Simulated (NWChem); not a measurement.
# B3LYP/6-31G(d) (spherical functions) run of S2O (Disulfur monoxide)

We compute energy and gradient of S2O (Disulfur monoxide). Input form: an ASE script.

The calculation is run with NWChem 7.3.0.

2 further runs of the same task are left out: 2 set aside as unsound or not needed. Runs told in other sessions of the task aren't counted.

### Step 1. Starting point

The species is S2O (3 atoms), meant as a singlet with charge 0. As SMILES, `O=S=S`. The coordinates come from a PBE0-D4/def2-TZVP relaxation.

Bond lengths: O1–S2 1.453 Å, S2–S3 1.880 Å. Angles: O1–S2–S3 117.8°.

### Step 2. Energy and forces at B3LYP/6-31G(d) (spherical functions)

run.py

```python
from ase import Atoms
from ase.calculators.nwchem import NWChem

mol = Atoms('OSS', positions=[
    [0.451630, 1.204020, 0.493170],
    [0.529120, -0.205510, 0.148940],
    [-0.980740, -0.998510, -0.642110],
])

calc = NWChem(
    label='os2',
    theory='dft',
    memory='2200 mb',
    basis='6-31G*',
    basispar='spherical bse',
    dft={'xc': 'b3lyp', 'mult': '1', 'grid': 'xfine', 'convergence': 'energy 1e-08', 'iterations': '100', 'mulliken': None},
)
mol.calc = calc

forces = mol.get_forces()
print(f"energy = {mol.get_potential_energy():.6f} eV")
print("forces (eV/A):")
for s, f in zip(mol.symbols, forces):
    print(f"{s:2s} {f[0]:10.5f} {f[1]:10.5f} {f[2]:10.5f}")
print("dipole (e A):", mol.get_dipole_moment().round(4))
```

Run with:

```console
$ export ASE_NWCHEM_COMMAND="nwchem PREFIX.nwi > PREFIX.nwo"
$ python run.py
```

**Question.** What will come out? Wanted: total energy; dipole moment; HOMO energy; LUMO energy; HOMO–LUMO gap; largest force on an atom.

Answer, from the run:

Level: B3LYP/6-31G* (spherical functions).

```
                quantity          value
            total energy  -871.54593 Eh
           dipole moment         1.47 D
             HOMO energy       -7.75 eV
             LUMO energy       -4.05 eV
           HOMO–LUMO gap        3.70 eV
largest force on an atom     2.054 eV/Å
```

In words: The largest force is 2.05 eV/Å: the shape isn't a stationary point for this species at this level. The measured dipole moment is 1.47 D (NIST CCCBDB); the computed value is within 0.01 D.

**Sources of the measured values.**

From NIST CCCBDB, for the gas: dipole moment 1.47 D.

The NWChem run behind this (3 atoms in its input) took 13 s (wall time) on one thread of Intel Xeon Platinum 8223CL (Skylake/Cascade Lake). The host was shared with other jobs.
